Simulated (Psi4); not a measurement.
# CH4S (SMILES CS), step by step

We compute a structure relaxation (singlet CH4S, HF/def2-SVP), then the energy (doublet CH4S+, UHF/def2-SVP), then a structure relaxation (doublet CH4S+, UHF/def2-SVP), then the energy (singlet CH4S, HF/def2-SVP) of CH4S. 

The calculation is run with Psi4 1.11.

**The experiment to reproduce.**

NIST CCCBDB quotes, for the gas: adiabatic ionisation energy 9.44 eV; dipole moment 1.52 D.

The results are compared with them further down.

## 1. The molecule

CH4S: 6 atoms, total charge 0, spin state singlet. SMILES: `CS`. All atoms were displaced at random from a relaxed shape. The run starts from this shape.

Bond lengths: C1–S2 1.914 Å, C1–H3 1.111 Å, C1–H4 1.074 Å, C1–H5 1.161 Å, S2–H6 1.202 Å. Angles: C1–S2–H6 96.0°, S2–C1–H3 113.0°, S2–C1–H4 104.5°, S2–C1–H5 108.2°, H3–C1–H4 110.8°, H3–C1–H5 112.7°, H4–C1–H5 107.3°.

## 2. A structure relaxation at HF/def2-SVP (density fitting) (run 1)

job.in

```
memory 1600 mb

molecule {
  0 1
  C
  S 1 R2
  H 1 R3 2 A3
  H 1 R4 3 A4 2 D4
  H 1 R5 4 A5 3 D5
  H 2 R6 1 A6 4 D6

  R2 = 1.913556
  R3 = 1.11086
  A3 = 112.98457
  R4 = 1.074387
  A4 = 110.7801
  D4 = 116.7994
  R5 = 1.16067
  A5 = 107.25774
  D5 = -123.38895
  R6 = 1.201872
  A6 = 95.959
  D6 = 175.61746
}


optimize('scf/def2-SVP')
```

Started as:

```console
$ psi4 -i job.in -o job.out -n 1
```

job.out:

```text
Psi4 1.11 release

gradient() will perform analytic gradient computation.

   => Loading Basis Set <=

    Name: DEF2-SVP
    Role: ORBITAL
    Keyword: BASIS

         ---------------------------------------------------------
                                   SCF
                              RHF Reference
                        1 Threads,   1525 MiB Core
         ---------------------------------------------------------

  ==> Geometry <==

    Molecular point group: c1
    Full point group: C1

    Geometry (in Angstrom), charge = 0, multiplicity = 1:

       Center              X                  Y                   Z               Mass
    ------------   -----------------  -----------------  -----------------  -----------------
         C           -0.022562686902    -0.007987346815    -1.294958802516    12.000000000000
         S           -0.022562686902    -0.007987346815     0.618597197484    31.972071174400
         H           -0.022562686902     1.014681528491    -1.728730990513     1.007825032230
         H           -0.919167210050    -0.535747638936    -1.563057345781     1.007825032230
         H            0.875230140428    -0.648335942557    -1.657003777660     1.007825032230
         H            1.050924674143     0.517895265049     0.743371668427     1.007825032230

  Running in c1 symmetry.

  Rotational constants: A =      3.53944  B =      0.39222  C =      0.38195 [cm^-1]
  Rotational constants: A = 106109.73013  B =  11758.53293  C =  11450.68932 [MHz]
  Nuclear repulsion =   55.067055789739896

  Charge       = 0
  Multiplicity = 1
  Electrons    = 26
  Nalpha       = 13
  Nbeta        = 13

  ==> Algorithm <==

  SCF Algorithm Type is DF.
  DIIS enabled.
  MOM disabled.
  Fractional occupation disabled.
  Guess Type is SAD.
  Energy threshold   = 1.00e-08
  Density threshold  = 1.00e-08
  Integral threshold = 1.00e-12

  ==> Primary Basis <==

  Basis Set: DEF2-SVP
    Blend: DEF2-SVP
    Number of shells: 26
    Number of basis functions: 52
    Number of Cartesian functions: 54
    Spherical Harmonics?: true
    Max angular momentum: 2

   => Loading Basis Set <=

    Name: (DEF2-SVP AUX)
    Role: JKFIT
    Keyword: DF_BASIS_SCF

  ==> Integral Setup <==

  DFHelper Memory: AOs need 0.007 GiB; user supplied 1.118 GiB.
  SCF_SUBTYPE=INCORE selected. In-core MEM_DF algorithm will be used.
  Using in-core AOs.

  ==> MemDFJK: Density-Fitted J/K Matrices <==

    J tasked:                   Yes
    K tasked:                   Yes
    wK tasked:                   No
    Memory [MiB]:              1144
    Algorithm:                 Core
    Schwarz Cutoff:           1E-12
    Mask sparsity (%):       0.0740
    Fitting Condition:        1E-10

   => Auxiliary Basis Set <=

  Basis Set: (DEF2-SVP AUX)
    Blend: DEF2-UNIVERSAL-JKFIT
    Number of shells: 87
    Number of basis functions: 275
    Number of Cartesian functions: 324
    Spherical Harmonics?: true
    Max angular momentum: 4

  Minimum eigenvalue in the overlap matrix is 1.1225872141E-02.
  Reciprocal condition number of the overlap matrix is 2.3213943301E-03.
    Using symmetric orthogonalization.

  ==> Pre-Iterations <==

  SCF Guess: Superposition of Atomic Densities via on-the-fly atomic UHF (no occupation information).

   -------------------------
    Irrep   Nso     Nmo
   -------------------------
     A         52      52
   -------------------------
    Total      52      52
   -------------------------

  ==> Iterations <==

                           Total Energy        Delta E     RMS |[F,P]|

   @DF-RHF iter SAD:  -437.05478977414015   -4.37055e+02   0.00000e+00
   @DF-RHF iter   1:  -437.50871588148897   -4.53926e-01   4.24261e-03 DIIS/ADIIS
   @DF-RHF iter   2:  -437.54336668436218   -3.46508e-02   1.35095e-03 DIIS/ADIIS
   @DF-RHF iter   3:  -437.54664185173181   -3.27517e-03   4.50475e-04 DIIS/ADIIS
   @DF-RHF iter   4:  -437.54714131672353   -4.99465e-04   1.17312e-04 DIIS/ADIIS
   @DF-RHF iter   5:  -437.54717057050391   -2.92538e-05   2.05048e-05 DIIS
   @DF-RHF iter   6:  -437.54717190102565   -1.33052e-06   4.31205e-06 DIIS
   @DF-RHF iter   7:  -437.54717197041987   -6.93942e-08   1.21843e-06 DIIS
   @DF-RHF iter   8:  -437.54717197610051   -5.68065e-09   2.60039e-07 DIIS
   @DF-RHF iter   9:  -437.54717197642663   -3.26111e-10   5.81210e-08 DIIS
   @DF-RHF iter  10:  -437.54717197644612   -1.94973e-11   1.82440e-08 DIIS
   @DF-RHF iter  11:  -437.54717197644817   -2.04636e-12   5.57676e-09 DIIS
  Energy and wave function converged.

  ==> Post-Iterations <==

    Orbital Energies [Eh]
    ---------------------

    Doubly Occupied:

       1A    -91.903724     2A    -11.278343     3A     -8.941515
       4A     -6.629927     5A     -6.628078     6A     -6.625544
       7A     -1.018308     8A     -0.876192     9A     -0.603722
      10A     -0.576445    11A     -0.533166    12A     -0.449649
      13A     -0.355997

    Virtual:

      14A      0.161584    15A      0.209695    16A      0.242832
      17A      0.245805    18A      0.251768    19A      0.511267
      20A      0.592255    21A      0.600188    22A      0.629145
[... 9 lines of this table left out ...]
      50A      2.970561    51A      3.169008    52A      3.266568

    Final Occupation by Irrep:
              A
    DOCC [    13 ]
    NA   [    13 ]
    NB   [    13 ]

  @DF-RHF Final Energy:  -437.54717197644817

   => Energetics <=

    Nuclear Repulsion Energy =             55.0670557897398965
    One-Electron Energy =                -712.3872315621414373
    Two-Electron Energy =                 219.7730037959533433
    Total Energy =                       -437.5471719764481691

Computation Completed

[... 11 lines left out ...]
 Dipole X            :         -0.6049052            0.9222729            0.3173677
[... 1 line left out ...]
 Dipole Z            :          3.3627313           -3.9261292           -0.5633979
[... 109 lines left out ...]
	Measures of convergence in internal coordinates in au.
[... 6 lines left out ...]
	  Convergence Criteria     1.00e-06 *    3.00e-04 *             o    1.20e-03 *             o~
[... 119 lines left out ...]
   @DF-RHF iter   0:  -437.57916290148160   -4.37579e+02   7.41770e-03
[... 1 line left out ...]
   @DF-RHF iter   2:  -437.56624074808832   -7.74188e-04   2.56763e-04 DIIS/ADIIS
[... 1 line left out ...]
   @DF-RHF iter   4:  -437.56634663490672   -8.03997e-06   1.49015e-05 DIIS
[... 1 line left out ...]
   @DF-RHF iter   6:  -437.56634753101122   -8.81595e-08   1.28669e-06 DIIS
[... 1 line left out ...]
   @DF-RHF iter   8:  -437.56634754427046   -1.13312e-09   9.47871e-08 DIIS
[... 1 line left out ...]
   @DF-RHF iter  10:  -437.56634754433645   -2.21689e-12   5.44950e-09 DIIS
[... 4 lines left out ...]
    Final Occupation by Irrep:
[... 9 lines left out ...]
    Nuclear Repulsion Energy =             56.0467354674546741
[... 1 line left out ...]
    Two-Electron Energy =                 220.7536528210858364
[... 15 lines left out ...]
 Dipole X            :         -0.6531502            0.9714763            0.3183261
[... 1 line left out ...]
 Dipole Z            :          3.1848663           -3.7508673           -0.5660010
[... 88 lines left out ...]
	Measures of convergence in internal coordinates in au.
[... 6 lines left out ...]
	  Convergence Criteria     1.00e-06 *    3.00e-04 *             o    1.20e-03 *             o
[... 88 lines left out ...]
   @DF-RHF iter   0:  -437.56956191838526   -4.37570e+02   8.32797e-04
[... 1 line left out ...]
   @DF-RHF iter   2:  -437.56668668944525   -2.57160e-05   3.57442e-05 DIIS
[... 1 line left out ...]
   @DF-RHF iter   4:  -437.56669235284460   -1.24124e-06   4.98109e-06 DIIS
[... 1 line left out ...]
   @DF-RHF iter   6:  -437.56669252612727   -2.59551e-08   4.22688e-07 DIIS
[... 1 line left out ...]
   @DF-RHF iter   8:  -437.56669252737282   -8.11156e-11   2.71585e-08 DIIS
[... 1 line left out ...]
  Energy and wave function converged.
[... 9 lines left out ...]
  @DF-RHF Final Energy:  -437.56669252737737
[... 4 lines left out ...]
    One-Electron Energy =                -714.9604829232349630
[... 1 line left out ...]
    Total Energy =                       -437.5666925273773700
[... 15 lines left out ...]
 Dipole Y            :         -0.3319172            0.4957751            0.1638579
[... 87 lines left out ...]
	                                 ==> Convergence Check <==
[... 6 lines left out ...]
	   Step    Total Energy     Delta E     Max Force     RMS Force      Max Disp      RMS Disp
[... 88 lines left out ...]
                           Total Energy        Delta E     RMS |[F,P]|
[... 2 lines left out ...]
   @DF-RHF iter   1:  -437.56670474737979   -8.50246e-04   2.93182e-05 DIIS
[... 1 line left out ...]
   @DF-RHF iter   3:  -437.56670878982266   -8.39329e-07   5.49397e-06 DIIS
[... 1 line left out ...]
   @DF-RHF iter   5:  -437.56670897507087   -1.74444e-08   4.76971e-07 DIIS
[... 1 line left out ...]
   @DF-RHF iter   7:  -437.56670897646376   -1.26590e-10   3.40571e-08 DIIS
[... 1 line left out ...]
  Energy and wave function converged.
[... 9 lines left out ...]
  @DF-RHF Final Energy:  -437.56670897647103
[... 4 lines left out ...]
    One-Electron Energy =                -714.9572838261287870
[... 1 line left out ...]
    Total Energy =                       -437.5667089764710340
[... 15 lines left out ...]
 Dipole Y            :         -0.3411420            0.5098146            0.1686726
[... 87 lines left out ...]
	                                 ==> Convergence Check <==
[... 6 lines left out ...]
	   Step    Total Energy     Delta E     Max Force     RMS Force      Max Disp      RMS Disp
[... 88 lines left out ...]
                           Total Energy        Delta E     RMS |[F,P]|
[... 2 lines left out ...]
   @DF-RHF iter   1:  -437.56670873704707    3.13399e-04   1.22729e-05 DIIS
[... 1 line left out ...]
   @DF-RHF iter   3:  -437.56670953412919   -1.85895e-07   2.01275e-06 DIIS
[... 1 line left out ...]
   @DF-RHF iter   5:  -437.56670956340645   -1.95280e-09   1.78395e-07 DIIS
[... 1 line left out ...]
   @DF-RHF iter   7:  -437.56670956358181   -1.92699e-11   1.31560e-08 DIIS
[... 1 line left out ...]
  Energy and wave function converged.
[... 22 lines left out ...]
    Final Occupation by Irrep:
              A
    DOCC [    13 ]
    NA   [    13 ]
    NB   [    13 ]

  @DF-RHF Final Energy:  -437.56670956358295

   => Energetics <=

    Nuclear Repulsion Energy =             56.3689256461778854
    One-Electron Energy =                -715.0003073155396578
    Two-Electron Energy =                 221.0646721057788113
    Total Energy =                       -437.5667095635829469

Computation Completed

Properties will be evaluated at   0.000000,   0.000000,   0.000000 [a0]

Properties computed using the SCF density matrix

 Multipole Moments:

 ------------------------------------------------------------------------------------
     Multipole            Electronic (a.u.)      Nuclear  (a.u.)        Total (a.u.)
 ------------------------------------------------------------------------------------

 L = 1.  Multiply by 2.5417464519 to convert [e a0] to [Debye]
 Dipole X            :         -0.6274938            0.9370659            0.3095722
 Dipole Y            :         -0.3375476            0.5039960            0.1664484
 Dipole Z            :          3.1997549           -3.7530174           -0.5532625
 Magnitude           :                                                    0.6554688

 ------------------------------------------------------------------------------------

	total time  =          0 seconds =       0.00 minutes

         ------------------------------------------------------------
                                   SCF GRAD
         ------------------------------------------------------------

  ==> Geometry <==

    Molecular point group: c1
    Full point group: C1

    Geometry (in Angstrom), charge = 0, multiplicity = 1:

       Center              X                  Y                   Z               Mass
    ------------   -----------------  -----------------  -----------------  -----------------
         C           -0.022924586893    -0.012329868798    -1.228779245436    12.000000000000
         S           -0.022924586893    -0.012329868798     0.587910140164    31.972071174400
         H           -0.022924586893     1.000376125210    -1.626313872965     1.007825032230
         H           -0.941708455866    -0.507943999948    -1.536454500884     1.007825032230
         H            0.823447402619    -0.568325551727    -1.626305252176     1.007825032230
         H            1.141400493192     0.613853738029     0.769175557735     1.007825032230

  Nuclear repulsion =   56.368925646177885

   => Auxiliary Basis Set <=

  Basis Set: (DEF2-SVP AUX)
    Blend: DEF2-UNIVERSAL-JKFIT
    Number of shells: 87
    Number of basis functions: 275
    Number of Cartesian functions: 324
    Spherical Harmonics?: true
    Max angular momentum: 4

  -Total Gradient:
     Atom            X                  Y                   Z
    ------   -----------------  -----------------  -----------------
       1        0.000093023824     0.000000116569     0.000043820717
       2       -0.000102388126    -0.000044869479    -0.000036053554
       3       -0.000003904161     0.000010528824    -0.000002333606
       4       -0.000022355117    -0.000001674924     0.000039208741
       5       -0.000006431806     0.000019803130     0.000009430057
       6        0.000042055385     0.000016095880    -0.000054072360

	total time  =          1 seconds =       0.02 minutes

    			-----------------------------------------

    			 OPTKING 3.0: for geometry optimizations

    			        with contributions from

    			-----------------------------------------

	                            ===> Fragment 1 <==

	 Z (Atomic Numbers)          Masses                          Geom
	       6.000000            12.000000         -0.04332119 -0.02330008 -2.32205624
	      16.000000            31.972071         -0.04332119 -0.02330008  1.11098915
	       1.000000             1.007825         -0.04332119  1.89043690 -3.07328781
	       1.000000             1.007825         -1.77957107 -0.95987505 -2.90347821
	       1.000000             1.007825          1.55609007 -1.07397964 -3.07327152
	       1.000000             1.007825          2.15693433  1.16001545  1.45353115

	 - Coordinate -           - BOHR/RAD -       - ANG/DEG -
	 R(1,2)           =         3.433045           1.816689
	 R(1,3)           =         2.055903           1.087937
	 R(1,4)           =         2.056645           1.088330
[... 11 lines of this table left out ...]
	 D(5,1,2,6)       =         1.074657          61.573300

	        --- Internal Coordinate Step in ANG or DEG, aJ/ANG or AJ/DEG ---
	-------------------------------------------------------------------------------
	           Coordinate      Previous         Force          Change          New
	           ----------      --------        ------          ------        ------
	               R(1,2)       1.81669        0.00074        0.00016       1.81685
	               R(1,3)       1.08794       -0.00009       -0.00002       1.08792
	               R(1,4)       1.08833       -0.00007       -0.00001       1.08831
[... 11 lines of this table left out ...]
	           D(5,1,2,6)      61.57330        0.00000        0.07319      61.64649
	-------------------------------------------------------------------------------

	                                 ==> Convergence Check <==

	Measures of convergence in internal coordinates in au.

	Criteria marked as inactive (o), active & met (*), and active & unmet ( ).

	----------------------------------------------------------------------------------------------
	   Step    Total Energy     Delta E     Max Force     RMS Force      Max Disp      RMS Disp
	----------------------------------------------------------------------------------------------
	  Convergence Criteria     1.00e-06 *    3.00e-04 *             o    1.20e-03 *             o
	----------------------------------------------------------------------------------------------
	     5    -437.56670956   -5.87e-07 *    1.50e-04 *    5.08e-05 o    1.41e-03      6.20e-04 o  ~
	----------------------------------------------------------------------------------------------

Next Geometry in Ang
	Fragment 1 (Ang)

	    C  -0.0229850200  -0.0124440973  -1.2289093134
	    S  -0.0224132388  -0.0127042778   0.5879411188
	    H  -0.0226935843   1.0003288277  -1.6262257970
	    H  -0.9418855071  -0.5077595794  -1.5366649650
	    H   0.8231614075  -0.5686520473  -1.6266724638
	    H   1.1411816220   0.6145317482   0.7697642470

    Final optimized geometry and variables:
    Molecular point group: c1
    Full point group: C1

    Geometry (in Angstrom), charge = 0, multiplicity = 1:

    C
    S             1          R2
    H             1          R3      2          A3
    H             1          R4      3          A4      2          D4
    H             1          R5      4          A5      3          D5
    H             2          R6      1          A6      4          D6

    A3        =  111.4323371433
    A4        =  108.6991369363
    A5        =  108.7084082722
    A6        =   97.8072347560
    D4        =  116.9680170922
    D5        = -119.7395503718
    D6        =  179.9282379031
    R2        =    1.8166893856
    R3        =    1.0879371353
    R4        =    1.0883295584
    R5        =    1.0878895487
    R6        =    1.3343972247

    Psi4 run time: 0:00:07.42

[set-up sections that repeat, and orbital energies of the middle runs, are left out above]
```

On the terminal:

```text
Optimizer: Optimization complete!
```

Wall time 9.6 s (1 thread of Intel Xeon Platinum 8259CL at 2.50GHz (Skylake/Cascade Lake), shared host); peak memory 0.22 GiB.

The path in brief:

```csv
step,energy from the first frame kept (eV),largest force (eV/Å)
0,0.0000,5.8236
1,-0.5218,0.6962
2,-0.5312,0.1483
3,-0.5316,0.0135
4,-0.5316,0.0060
```

After the run. Bond lengths: C1–S2 1.817 Å, C1–H3 1.088 Å, C1–H4 1.088 Å, C1–H5 1.088 Å, S2–H6 1.334 Å. Angles: C1–S2–H6 97.8°, S2–C1–H3 111.4°, S2–C1–H4 106.4°, S2–C1–H5 111.4°, H3–C1–H4 108.7°, H3–C1–H5 110.0°, H4–C1–H5 108.7°.

## 3. The doublet cation: the energy at UHF/def2-SVP (density fitting) (run 2)

job.py

```python
import psi4

psi4.set_memory('1600 MB')
psi4.set_num_threads(1)
psi4.set_output_file('ch4s.out', False)

geom = psi4.geometry("""
1 2
C
S 1 1.81669
H 1 1.087937 2 111.43235
H 1 1.088329 3 108.69912 2 116.96802
H 1 1.08789 3 110.01187 4 118.92444
H 2 1.334398 1 97.80721 5 61.57334
symmetry c1
""")

psi4.set_options({
    'basis': 'def2-SVP',
    'reference': 'uhf',
})

E = psi4.energy('scf', molecule=geom)
print(f'total energy {E:.8f} hartree = {E * 27.211386:.5f} eV')
```

Started as:

```console
$ python job.py
```

ch4s.out, cut to the lines that bear on the results:

```text
[...]
  Running in c1 symmetry.
[...]
  Nuclear repulsion =   56.368910400810265
[...]
  Multiplicity = 2
[...]
  Nalpha       = 13
  Nbeta        = 12
[...]
    Number of basis functions: 52
[...]
   @DF-UHF iter   1:  -437.19273654762031   -5.04985e-02   5.32420e-03 DIIS/ADIIS
[...]
   @DF-UHF iter  10:  -437.25931338747006   -4.65648e-08   6.58042e-07 DIIS
[...]
   @S^2 Observed:                7.621295008E-01
[...]
    Orbital Energies [Eh]
    ---------------------
    Alpha Occupied:
       1A    -92.291899     2A    -11.508364     3A     -9.325696
       4A     -7.026949     5A     -7.008646     6A     -7.006565
       7A     -1.362973     8A     -1.148486     9A     -0.889091
      10A     -0.860386    11A     -0.801494    12A     -0.763717
      13A     -0.734323
    Alpha Virtual:
      14A     -0.084216    15A     -0.047854    16A      0.021961
      17A      0.051186    18A      0.053872    19A      0.242685
      20A      0.309758    21A      0.325337    22A      0.342930
      23A      0.401574    24A      0.495486    25A      0.567983
[...]
  @DF-UHF Final Energy:  -437.25931338747006
   => Energetics <=
    Nuclear Repulsion Energy =             56.3689104008102646
    One-Electron Energy =                -706.7783874167180329
    Two-Electron Energy =                 213.1501636284376957
    Total Energy =                       -437.2593133874701152
  UHF NO Occupations:
  HONO-2 :   11  A 1.9991308
  HONO-1 :   12  A 1.9953776
  HONO-0 :   13  A 1.0000000
  LUNO+0 :   14  A 0.0046224
  LUNO+1 :   15  A 0.0008692
[...]
 Multipole Moments:
 ------------------------------------------------------------------------------------
     Multipole            Electronic (a.u.)      Nuclear  (a.u.)        Total (a.u.)
 ------------------------------------------------------------------------------------
 L = 1.  Multiply by 2.5417464519 to convert [e a0] to [Debye]
 Dipole X            :         -0.4739693            0.9370669            0.4630976
 Dipole Y            :         -0.2548612            0.5039961            0.2491349
 Dipole Z            :          3.5136812           -3.7530190           -0.2393378
 Magnitude           :                                                    0.5777631
[...]
```

The script printed:

```text
total energy -437.25931339 hartree = -11898.43196 eV
```

Wall time 3.3 s (1 thread of Intel Xeon Platinum 8259CL at 2.50GHz (Skylake/Cascade Lake), shared host); peak memory 0.19 GiB.

(Continued in part 2 of 2.)
